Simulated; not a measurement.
Ni (fcc (Cu type), Fm-3m) is relaxed with DFT-PBEsol with PAW potentials. What lattice parameters of the conventional cell result?

a = 3.463 Å.

Measured, for comparison: a (Å) 3.508 [static lattice; 0 K; as given in Daniel Mejia-Rodriguez, S. B. Trickey, Physical review. B. (2018), arXiv:1807.09216] against 3.463. The calculation is for a static lattice.

The PBEsol relaxation kept the symmetry of its start. Spin order of the final state: ferromagnetic, chosen from 3 collinear starts compared on coarse meshes (ties went to the first, and starts can fall back to one state), not a proven ground state. Textbook magnetic order: ferromagnetic.

Potentials: the later of the program's two PAW sets.
